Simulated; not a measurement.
1T (CdI2-type) PtS2: properties by level of theory

Reference values: lattice constant a 3.542 Å (measured, temperature not stated, not corrected to a static lattice; as tabulated in Björkman (2014), arXiv:1406.2436); lattice parameter c 5.036 Å (measured, temperature not stated, zero-point anharmonic expansion removed (computed with revB86b-DF2); no thermal correction; as tabulated in Björkman (2014), arXiv:1406.2436).

```json
[
 {"level (code)": "PBE", "lattice constant a (Å)": "?", "lattice parameter c (Å)": "6.474"},
 {"level (code)": "PBEsol+SOC", "lattice constant a (Å)": "3.567", "lattice parameter c (Å)": "?"},
 {"level (code)": "revPBE", "lattice constant a (Å)": "3.594", "lattice parameter c (Å)": "8.168"},
 {"level (code)": "HSE06", "lattice constant a (Å)": "?", "lattice parameter c (Å)": "6.402"},
 {"level (code)": "HSE06-D3(BJ)", "lattice constant a (Å)": "?", "lattice parameter c (Å)": "4.690"},
 {"level (code)": "r²SCAN0", "lattice constant a (Å)": "3.511", "lattice parameter c (Å)": "?"}
]
```

Q: Complete the blanks.

A: 
- PBE, lattice constant a (Å): 3.577
- PBEsol+SOC, lattice parameter c (Å): 4.817
- HSE06, lattice constant a (Å): 3.526
- HSE06-D3(BJ), lattice constant a (Å): 3.534
- r²SCAN0, lattice parameter c (Å): 5.803

Differences from the reference values (errors of the level alone only where the reference is corrected to a static lattice):

| level | lattice constant a (%) | lattice parameter c (%) |
|---|---|---|
| PBE | +0.99 | +29 |
| PBEsol+SOC | +0.71 | -4.35 |
| revPBE | +1.47 | +62 |
| HSE06 | -0.45 | +27 |
| HSE06-D3(BJ) | -0.23 | -6.87 |
| r²SCAN0 | -0.88 | +15.2 |

Nearest: lattice constant a, not ranked (reference at room or unstated temperature); lattice parameter c, not ranked (reference at room or unstated temperature).

Caveats: for a layered or molecular solid the relaxed cell lies over 5 % above the published volume, where the minimum can be shallow (PBE, revPBE, HSE06, r²SCAN0); the cell comes from a level without a dispersion term, which matters for the spacing of layers, chains or molecules (PBE, PBEsol+SOC, revPBE, HSE06, r²SCAN0). The program's density-functional and Hartree–Fock values are scalar-relativistic unless marked +SOC, with PAW data made under PBE.

Differences are worked out from the printed values.
